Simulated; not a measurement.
Results of PBEsol (PAW) for chalcopyrite CdSnP₂.

Run with plane-wave cutoff 520 eV, 8×8×8 k mesh, Fermi–Dirac smearing 0.01 eV, scalar-relativistic PAW data made under PBE.

Shape and atoms are relaxed at each volume.

The direct gap at Γ against volume; x = 100 ln(V/25.055 Å³). One gap is withheld.

| V (Å³/atom) | x | gap (eV) |
|---|---|---|
| 24.052 | -4.09 | ? |
| 24.554 | -2.02 | 0.445 |
| 25.055 | 0.00 | 0.355 |
| 25.556 | 1.98 | 0.268 |
| 26.057 | 3.92 | 0.183 |

**Question.** Fit a straight line to the rows shown, give the volume deformation potential and predict the withheld gap.

**Answer.** Means of the 4 rows: x̄ = 0.970, ȳ = 0.3128 eV. Σ(x − x̄)(y − ȳ) = -0.8644 and Σ(x − x̄)² = 19.604, so the slope is -0.0441 eV per unit of x, and dE_g/d ln V = -4.4 eV. At x = -4.09: 0.3128 + (-0.0441) × (-4.09 − (0.970)) = 0.536 eV. The run gives 0.537 eV, 0.001 eV above the line.

Measured, for comparison: band gap 1.17 eV (temperature not stated, no zero-point or thermal correction, direct or pseudo-direct at Γ; as tabulated in Ghosh et al. (2024), arXiv:2401.16805).

Spin–orbit coupling is not included.

Note: the relaxation could not lower the start's symmetry, so the cell can be a saddle point above a distorted one.

The program is a quantum-chemistry and plane-wave code.
